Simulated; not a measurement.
Question: CeO2 (fluorite, space group No. 225) is relaxed with LDA (plane waves, PAW). What lattice parameters of the conventional cell result?

Answer: a = 5.359 Å.

Question: Is it a metal or does it have a gap at this level?

Answer: A gap of 2.02 eV, indirect.

Measured, for comparison: a (Å) 5.391 [0 K or low temperature; 0 K; as given in arXiv:2411.06536] against 5.359. The calculation is for a static lattice.

Space group Fm-3m (fluorite). The cell was relaxed with LDA under the symmetry of its start; phonons on a q-mesh show no instability. No spin polarisation was allowed. The 4f shell is in the valence. No Hubbard U is applied. Scalar-relativistic: spin–orbit coupling is off unless named, which matters more the heavier the elements.

Potentials: the later of the program's two PAW sets.
